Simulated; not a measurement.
# The cluster Ge2O2+ (doublet): Born-Oppenheimer dynamics

What does the cluster Ge2O2+ (doublet) do in its first 8 fs with a Nosé-Hoover thermostat, with the temperature set to 700 K?

Program: an electronic-structure code, Gaussian basis. Level of theory: revPBE/def2-SVP with D3(BJ) with three-body dispersion. These are calculated values, not measurements.

### 1 The geometry

The geometry comes from an earlier relaxation with PBE-D4/def2-SVP; it is a stationary point.

4 atoms, charge 1, spin multiplicity 2.

Atoms are counted from 1 here; the program's logs count them from 0.

Bond lengths: Ge1–O3 1.899 Å, Ge1–O4 1.899 Å, Ge2–O3 1.899 Å, Ge2–O4 1.899 Å. Angles: O3–Ge1–O4 70.4°, O3–Ge2–O4 70.4°, Ge1–O3–Ge2 109.6°, Ge1–O4–Ge2 109.6°.

### 2 Dynamics

in.yaml

```yaml
crystal:
  periodic: [false, false, false]
  atoms:
    - {symbol: Ge, position_ang: [0.438573, 1.481029, 0.146991]}
    - {symbol: Ge, position_ang: [-0.438744, -1.480899, -0.148170]}
    - {symbol: O, position_ang: [1.049378, -0.312561, 0.017342]}
    - {symbol: O, position_ang: [-1.049206, 0.312430, -0.016164]}
basis:
  gaussian: {orbitals: def2-SVP}
total_charge: 1
magnetization: {spin_polarized: true, initial_magnetization: 1}
hamiltonian: {xc: {name: revPBE}, dispersion: d3bjatm}
md: {timestep: 0.5 fs, n_steps: 15, ensemble: nvt_nose_hoover, temperature: 700, initial_velocities: maxwell_boltzmann, seed: 480}
scf: {omitted_lower_state_checks: [starts]}
```

The run is started by

```console
$ dft run in.yaml --threads 4 --pin off --events-out ev --progress --plain --max-ram 3916MiB
```

The log of the run:

```text
Functional definition: revPBE
  name "revPBE"
  cite "Zhang & Yang, Phys. Rev. Lett. 80, 890 (1998) doi:10.1103/PhysRevLett.80.890"
  cite "Perdew, Burke & Ernzerhof, Phys. Rev. Lett. 77, 3865 (1996) doi:10.1103/PhysRevLett.77.3865"
  parameter kappa = 1.245
  parameter beta = 0.06672455060314922
  exchange = pbe_x(kappa = kappa, mu = beta*pi^2/3)
  correlation = pbe_c(beta = beta)
these checks for a lower state are left out or cut short: starts
988 factors; their error is unknown
mean field evaluation 1: about -117056.3550 eV, gradient 9.7e1 eV
mean field evaluation 2: about -116688.4157 eV, gradient 2.1e2 eV
mean field evaluation 4: about -117093.9865 eV, gradient 1.8e1 eV
mean field evaluation 8: about -117096.0726 eV, gradient 1.6e0 eV
mean field evaluation 16: about -117095.9971 eV, gradient 1.4e-3 eV
mean field -117095.99712033 eV, -4303.1985236544 hartree, gradient 1.8e-5 eV, S^2 0.755775; 0 other end points of the search recorded, 0 dependent functions left out
the calculation of the forces begins
reference -117095.99716103 eV, -4303.1985251501 hartree; 40, 39 occupied and 52, 53 virtual orbitals, 988 factors
md step     0: t =     0.00 fs  T =   700.0 K  F+E_penalty+E_count = -117096.22967667 eV  E_kin = 0.180964 eV  conserved = -117096.04871267 eV  (33 SCF iters)
these checks for a lower state are left out or cut short: starts, cluster_reference, orbital_swaps, neighbouring_geometries, increment
988 factors; their error is unknown
mean field -117095.99758646 eV, -4303.1985407845 hartree, gradient 2.4e-5 eV, S^2 0.755788; 0 other end points of the search recorded, 0 dependent functions left out
the calculation of the forces begins
reference -117095.99762716 eV, -4303.1985422803 hartree; 40, 39 occupied and 52, 53 virtual orbitals, 988 factors
md step     1: t =     0.50 fs  T =   702.0 K  F+E_penalty+E_count = -117096.23018264 eV  E_kin = 0.181470 eV  conserved = -117096.04871303 eV  (31 SCF iters)
these checks for a lower state are left out or cut short: starts, cluster_reference, orbital_swaps, neighbouring_geometries, increment
988 factors; their error is unknown
mean field -117095.99797132 eV, -4303.1985549280 hartree, gradient 2.4e-5 eV, S^2 0.755802; 0 other end points of the search recorded, 0 dependent functions left out
the calculation of the forces begins
reference -117095.99801203 eV, -4303.1985564241 hartree; 40, 39 occupied and 52, 53 virtual orbitals, 988 factors
md step     2: t =     1.00 fs  T =   703.6 K  F+E_penalty+E_count = -117096.23060734 eV  E_kin = 0.181894 eV  conserved = -117096.04871337 eV  (31 SCF iters)
these checks for a lower state are left out or cut short: starts, cluster_reference, orbital_swaps, neighbouring_geometries, increment
988 factors; their error is unknown
mean field evaluation 32: about -117096.0836 eV, gradient 8.1e-4 eV
mean field -117095.99826994 eV, -4303.1985659018 hartree, gradient 2.4e-5 eV, S^2 0.755817; 0 other end points of the search recorded, 0 dependent functions left out
the calculation of the forces begins
reference -117095.99831065 eV, -4303.1985673981 hartree; 40, 39 occupied and 52, 53 virtual orbitals, 988 factors
md step     3: t =     1.50 fs  T =   704.9 K  F+E_penalty+E_count = -117096.23094571 eV  E_kin = 0.182232 eV  conserved = -117096.04871368 eV  (31 SCF iters)
these checks for a lower state are left out or cut short: starts, cluster_reference, orbital_swaps, neighbouring_geometries, increment
988 factors; their error is unknown
mean field -117095.99847777 eV, -4303.1985735396 hartree, gradient 2.4e-5 eV, S^2 0.755834; 0 other end points of the search recorded, 0 dependent functions left out
the calculation of the forces begins
reference -117095.99851850 eV, -4303.1985750362 hartree; 40, 39 occupied and 52, 53 virtual orbitals, 988 factors
md step     4: t =     2.00 fs  T =   705.9 K  F+E_penalty+E_count = -117096.23119317 eV  E_kin = 0.182479 eV  conserved = -117096.04871396 eV  (31 SCF iters)
these checks for a lower state are left out or cut short: starts, cluster_reference, orbital_swaps, neighbouring_geometries, increment
988 factors; their error is unknown
mean field -117095.99859077 eV, -4303.1985776924 hartree, gradient 2.4e-5 eV, S^2 0.755852; 0 other end points of the search recorded, 0 dependent functions left out
the calculation of the forces begins
reference -117095.99863151 eV, -4303.1985791894 hartree; 40, 39 occupied and 52, 53 virtual orbitals, 988 factors
md step     5: t =     2.50 fs  T =   706.4 K  F+E_penalty+E_count = -117096.23134558 eV  E_kin = 0.182631 eV  conserved = -117096.04871421 eV  (31 SCF iters)
these checks for a lower state are left out or cut short: starts, cluster_reference, orbital_swaps, neighbouring_geometries, increment
988 factors; their error is unknown
mean field -117095.99860547 eV, -4303.1985782326 hartree, gradient 2.4e-5 eV, S^2 0.755870; 0 other end points of the search recorded, 0 dependent functions left out
the calculation of the forces begins
reference -117095.99864622 eV, -4303.1985797298 hartree; 40, 39 occupied and 52, 53 virtual orbitals, 988 factors
md step     6: t =     3.00 fs  T =   706.7 K  F+E_penalty+E_count = -117096.23139942 eV  E_kin = 0.182684 eV  conserved = -117096.04871448 eV  (31 SCF iters)
these checks for a lower state are left out or cut short: starts, cluster_reference, orbital_swaps, neighbouring_geometries, increment
988 factors; their error is unknown
mean field -117095.99851879 eV, -4303.1985750469 hartree, gradient 2.4e-5 eV, S^2 0.755890; 0 other end points of the search recorded, 0 dependent functions left out
the calculation of the forces begins
reference -117095.99855954 eV, -4303.1985765445 hartree; 40, 39 occupied and 52, 53 virtual orbitals, 988 factors
md step     7: t =     3.50 fs  T =   706.5 K  F+E_penalty+E_count = -117096.23135154 eV  E_kin = 0.182636 eV  conserved = -117096.04871466 eV  (31 SCF iters)
these checks for a lower state are left out or cut short: starts, cluster_reference, orbital_swaps, neighbouring_geometries, increment
988 factors; their error is unknown
mean field -117095.99832841 eV, -4303.1985680507 hartree, gradient 2.5e-5 eV, S^2 0.755911; 0 other end points of the search recorded, 0 dependent functions left out
the calculation of the forces begins
reference -117095.99836917 eV, -4303.1985695487 hartree; 40, 39 occupied and 52, 53 virtual orbitals, 988 factors
md step     8: t =     4.00 fs  T =   705.9 K  F+E_penalty+E_count = -117096.23119960 eV  E_kin = 0.182483 eV  conserved = -117096.04871485 eV  (31 SCF iters)
these checks for a lower state are left out or cut short: starts, cluster_reference, orbital_swaps, neighbouring_geometries, increment
988 factors; their error is unknown
mean field evaluation 64: about -117095.9980 eV, gradient 1.8e-5 eV
mean field -117095.99803243 eV, -4303.1985571735 hartree, gradient 2.5e-5 eV, S^2 0.755933; 0 other end points of the search recorded, 0 dependent functions left out
the calculation of the forces begins
reference -117095.99807320 eV, -4303.1985586718 hartree; 40, 39 occupied and 52, 53 virtual orbitals, 988 factors
md step     9: t =     4.50 fs  T =   704.9 K  F+E_penalty+E_count = -117096.23094161 eV  E_kin = 0.182225 eV  conserved = -117096.04871496 eV  (31 SCF iters)
these checks for a lower state are left out or cut short: starts, cluster_reference, orbital_swaps, neighbouring_geometries, increment
988 factors; their error is unknown
mean field -117095.99762967 eV, -4303.1985423724 hartree, gradient 2.5e-5 eV, S^2 0.755956; 0 other end points of the search recorded, 0 dependent functions left out
the calculation of the forces begins
reference -117095.99767045 eV, -4303.1985438710 hartree; 40, 39 occupied and 52, 53 virtual orbitals, 988 factors
md step    10: t =     5.00 fs  T =   703.5 K  F+E_penalty+E_count = -117096.23057636 eV  E_kin = 0.181859 eV  conserved = -117096.04871503 eV  (31 SCF iters)
these checks for a lower state are left out or cut short: starts, cluster_reference, orbital_swaps, neighbouring_geometries, increment
988 factors; their error is unknown
mean field -117095.99711952 eV, -4303.1985236246 hartree, gradient 2.5e-5 eV, S^2 0.755980; 0 other end points of the search recorded, 0 dependent functions left out
the calculation of the forces begins
reference -117095.99716031 eV, -4303.1985251236 hartree; 40, 39 occupied and 52, 53 virtual orbitals, 988 factors
md step    11: t =     5.50 fs  T =   701.6 K  F+E_penalty+E_count = -117096.23010319 eV  E_kin = 0.181385 eV  conserved = -117096.04871507 eV  (31 SCF iters)
these checks for a lower state are left out or cut short: starts, cluster_reference, orbital_swaps, neighbouring_geometries, increment
988 factors; their error is unknown
mean field -117095.99650196 eV, -4303.1985009299 hartree, gradient 2.5e-5 eV, S^2 0.756004; 0 other end points of the search recorded, 0 dependent functions left out
the calculation of the forces begins
reference -117095.99654276 eV, -4303.1985024293 hartree; 40, 39 occupied and 52, 53 virtual orbitals, 988 factors
md step    12: t =     6.00 fs  T =   699.4 K  F+E_penalty+E_count = -117096.22952206 eV  E_kin = 0.180803 eV  conserved = -117096.04871506 eV  (31 SCF iters)
these checks for a lower state are left out or cut short: starts, cluster_reference, orbital_swaps, neighbouring_geometries, increment
988 factors; their error is unknown
mean field -117095.99577760 eV, -4303.1984743101 hartree, gradient 2.5e-5 eV, S^2 0.756030; 0 other end points of the search recorded, 0 dependent functions left out
the calculation of the forces begins
reference -117095.99581841 eV, -4303.1984758098 hartree; 40, 39 occupied and 52, 53 virtual orbitals, 988 factors
md step    13: t =     6.50 fs  T =   696.7 K  F+E_penalty+E_count = -117096.22883351 eV  E_kin = 0.180114 eV  conserved = -117096.04871503 eV  (31 SCF iters)
these checks for a lower state are left out or cut short: starts, cluster_reference, orbital_swaps, neighbouring_geometries, increment
988 factors; their error is unknown
mean field -117095.99494761 eV, -4303.1984438085 hartree, gradient 2.5e-5 eV, S^2 0.756056; 0 other end points of the search recorded, 0 dependent functions left out
the calculation of the forces begins
reference -117095.99498843 eV, -4303.1984453086 hartree; 40, 39 occupied and 52, 53 virtual orbitals, 988 factors
md step    14: t =     7.00 fs  T =   693.6 K  F+E_penalty+E_count = -117096.22803871 eV  E_kin = 0.179318 eV  conserved = -117096.04871495 eV  (31 SCF iters)
these checks for a lower state are left out or cut short: starts, cluster_reference, orbital_swaps, neighbouring_geometries, increment
988 factors; their error is unknown
mean field -117095.99401380 eV, -4303.1984094917 hartree, gradient 2.6e-5 eV, S^2 0.756083; 0 other end points of the search recorded, 0 dependent functions left out
the calculation of the forces begins
reference -117095.99405463 eV, -4303.1984109921 hartree; 40, 39 occupied and 52, 53 virtual orbitals, 988 factors
these checks for a lower state are left out or cut short: starts
988 factors; their error is unknown
mean field evaluation 96: about -117096.0768 eV, gradient 4.1e-2 eV
mean field -117095.99401380 eV, -4303.1984094917 hartree, gradient 2.6e-5 eV, S^2 0.756083; 0 other end points of the search recorded, 0 dependent functions left out
the calculation of the forces begins
reference -117095.99405463 eV, -4303.1984109921 hartree; 40, 39 occupied and 52, 53 virtual orbitals, 988 factors
md step    15: t =     7.50 fs  T =   690.2 K  F+E_penalty+E_count = -117096.22713942 eV  E_kin = 0.178419 eV  conserved = -117096.04871489 eV  (16 SCF iters)
Total energy: -117096.22718025 eV, -4303.2069782006 hartree
Atom 0 at     0.448806     1.491771     0.161640 Å, force    -0.247736    -0.088525    -0.013045 eV/Å
Atom 1 at    -0.442052    -1.496292    -0.136370 Å, force    -0.007803     0.204701     0.020561 eV/Å
Atom 2 at     1.041809    -0.285841    -0.040978 Å, force     0.093499    -0.155727    -0.022960 eV/Å
Atom 3 at    -1.073072     0.306821    -0.077914 Å, force     0.162040     0.039552     0.015444 eV/Å
Dipole moment:     0.009552    -0.006992     0.038969 e Å
Checks for a lower state left out: starts
```

It took 16 s on 4 threads of Arm Neoverse V2, shared host.

### 3 Frames and traces

Step by step, with energies from the first frame:

```
time (fs)  T (K)  potential (meV)  conserved (meV)  Ge1–O4 (Å)
      0.0    700              0.0             0.00       1.899
      0.5    702             -0.5             0.00       1.902
      1.0    704             -0.9             0.00       1.905
      1.5    705             -1.3             0.00       1.908
      2.0    706             -1.5             0.00       1.911
      2.5    706             -1.7             0.00       1.913
      3.0    707             -1.7             0.00       1.916
      3.5    706             -1.7             0.00       1.919
      4.0    706             -1.5             0.00       1.923
      4.5    705             -1.3             0.00       1.926
      5.0    703             -0.9             0.00       1.929
      5.5    702             -0.4             0.00       1.932
      6.0    699              0.2             0.00       1.935
      6.5    697              0.8             0.00       1.938
      7.0    694              1.6             0.00       1.941
      7.5    690              2.5             0.00       1.944
```

Positions (Å) and forces (eV/Å) at 7.5 fs:

```xyz
4

Ge    0.449    1.492    0.162   -0.248   -0.089   -0.013
Ge   -0.442   -1.496   -0.136   -0.008    0.205    0.021
O     1.042   -0.286   -0.041    0.093   -0.156   -0.023
O    -1.073    0.307   -0.078    0.162    0.040    0.015
```

### 4 Results

| quantity | value |
| --- | --- |
| length | 15 steps of 0.5 fs |
| temperature, first and last frame | 700, 690 K |
| temperature, second half | mean 699 K, from 690 to 706 K |
| swing of the potential | 4 meV |
| largest change of the conserved energy | 0.00 meV |
| range of Ge1–O4 | 1.899 to 1.944 Å |

What this shows: From 700 K at the start the temperature swings between 690 and 707 K: with 4 atoms it has no steady value yet; energy flows between kinetic and potential parts, and any thermostat adds or takes heat. The conserved energy moves by 0.00 meV, 0.0 % of the potential's swing, so the step is short enough for this stretch. Ge1–O4 swings most, by 0.04 Å; no bond breaks. A run of 8 fs gives no averages.
